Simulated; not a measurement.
# CHBSi+ (quartet): inputs that go wrong

3 inputs are run for CHBSi+ (quartet) as typed; the log has to tell whether the result can be used and what must change.

The runs use an electronic-structure code, Gaussian basis; the settings change from run to run.

18 further runs of the same task are left out: 5 that didn't finish, 13 set aside as unsound or not needed.

## (1) The geometry

The geometry is a PBE0/def2-TZVP stationary point (not a proven minimum) of the parent state, kept for this charge and spin.

4 atoms, charge 1, spin multiplicity 4.

Atoms are counted from 1 here; the program's logs count them from 0.

Bond lengths: C1–B2 1.396 Å, B2–Si3 1.912 Å, Si3–H4 1.520 Å. Angles: C1–B2–Si3 172.2°, B2–Si3–H4 92.7°.

## (2) Input 1

Contents of in.yaml:

```yaml
crystal:
  periodic: [false, false, false]
  atoms:
    - {symbol: C, position_ang: [0.000000, 0.013962, 2.143144]}
    - {symbol: B, position_ang: [0.000000, 0.080821, 0.748773]}
    - {symbol: Si, position_ang: [0.000000, -0.087981, -1.155894]}
    - {symbol: H, position_ang: [0.000000, 1.418282, -1.360996]}
basis:
  gaussian: {orbitals: cc-pVDZ}
total_charge: 1
magnetization: {spin_polarized: false, initial_magnetization: 3}
correlation: {active_space: {ras: {orbitals: [4, 3, 37], electrons: 12, max_holes: 2, max_particles: 2}, fixed_orbitals: true}}
scf: {omitted_lower_state_checks: [cluster_reference]}
```

Run with:

```bash
> dft run in.yaml --threads 1 --pin off --events-out ev --progress --plain --max-ram 2393MiB
```

What it wrote:

```text
Functional definition: HF
  name "HF"
  cite "Fock, Z. Phys. 61, 126 (1930) doi:10.1007/BF01340294"
  parent pbe
  exchange = exact_x
  correlation = 0
these checks for a lower state are left out or cut short: cluster_reference
494 factors; integrals over basis functions are off by at most 1.3e-3 eV
mean field evaluation 1: about -9561.6406 eV, gradient 2.0e1 eV
mean field evaluation 2: about -9561.6437 eV, gradient 2.0e1 eV
mean field evaluation 4: about -9564.3220 eV, gradient 8.4e0 eV
mean field evaluation 8: about -9564.9711 eV, gradient 7.2e-1 eV
mean field evaluation 16: about -9565.0545 eV, gradient 2.9e-3 eV
mean field evaluation 32: about -9563.0536 eV, gradient 4.5e-1 eV
mean field evaluation 64: about -9565.2704 eV, gradient 4.8e-5 eV
mean field evaluation 96: about -9563.0911 eV, gradient 9.7e-1 eV
mean field evaluation 128: about -9564.5298 eV, gradient 5.6e0 eV
mean field evaluation 160: about -9565.0545 eV, gradient 8.0e-6 eV
mean field -9566.20352121 eV, -351.5514951990 hartree, gradient 1.4e-6 eV, S^2 3.750000; 14 other end points of the search recorded, 0 dependent functions left out
reference -9566.20352121 eV, -351.5514951990 hartree; 14, 11 occupied and 37, 40 virtual orbitals, 494 factors
Error: 12 electrons in 44 orbitals form no window around the highest filled level of the reference
```

It took 1.7 s on 1 thread of Arm Neoverse V2, shared host.

Diagnosis: The run stopped with an error. The electron count of the restricted space is wrong. To mend it, count the correlated electrons again.

## (3) Input 2

Contents of in.yaml:

```yaml
crystal:
  periodic: [false, false, false]
  atoms:
    - {symbol: C, position_ang: [0.050000, 0.130821, 0.748773]}
    - {symbol: B, position_ang: [0.000000, 0.080821, 0.748773]}
    - {symbol: Si, position_ang: [0.000000, -0.087981, -1.155894]}
    - {symbol: H, position_ang: [0.000000, 1.418282, -1.360996]}
basis:
  gaussian: {orbitals: 6-31G, fitting: {mean_field: def2-universal-jkfit}}
total_charge: 1
magnetization: {spin_polarized: false, initial_magnetization: 3}
correlation: {method: ccsdt, electrons: outside_noble_gas}
```

The command is unchanged.

What it wrote (excerpt; [...] marks lines left out):

```text
Functional definition: HF
  name "HF"
  cite "Fock, Z. Phys. 61, 126 (1930) doi:10.1007/BF01340294"
  parent pbe
[...]
296 factors; integrals over basis functions are off by at most 8.8e-2 eV
[...]
mean field -5156.84147403 eV, -189.5104287380 hartree, gradient 1.3e-6 eV, S^2 3.750000; 0 other end points of the search recorded, 0 dependent functions left out
[...]
7 core orbitals not correlated: weight in the atoms' cores, before any rotation towards them, 0.615 or more for the frozen orbitals, at most 0.032 for the correlated occupied ones
reference -5156.84147403 eV, -189.5104287380 hartree; 7, 4 occupied and 19, 22 virtual orbitals, 296 factors
second order -1.08668092 eV of doubles, -0.01035538 eV of singles
cycle   1  -1.33825940 eV  change   -2.4e-1 eV  update   4.7e-2
[...]
cycle  13  -1.50398855 eV  change    4.4e-7 eV  update   6.3e-7
Total energy: -5158.34546258 eV, -189.5656992978 hartree
```

Wall time 2.5 s (1 thread of Arm Neoverse V2, shared host).

What is wrong: The run converged, which proves nothing about the input. One atom lies on top of another. The shortest distance is 0.07 Å, against 1.40 Å in the geometry of step 1. Its energy belongs to another geometry. Fix: restore its position.

(Part 1 of 2 ends here.)
